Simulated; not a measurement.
With r²SCAN in a plane-wave PAW code, SiNi$_{2}$ in the orthorhombic phase (Pnma; Si on 4c, Ni on 4c, Ni on 4c) relaxes to a = 4.946 Å, b = 3.693 Å, c = 7.002 Å. Its formation energy from the elements is -0.53 eV/atom, with no fitted shifts.

Electronic character: metallic (no gap).

Measured, for comparison: ΔH_f (eV/atom) -0.52 [room temperature; 298 K; as given in Amanda Wang, Ryan Kingsbury, Matthew McDermott et al., Scientific Reports (2021), doi:10.1038/s41598-021-94550-5] against -0.53. The calculation is for a static lattice.

Symmetry was held in the r²SCAN relaxation. The run is not spin-polarised. The references are the lowest solids computed at this level, not always the standard phases.

Potentials: the later of the program's two PAW sets.
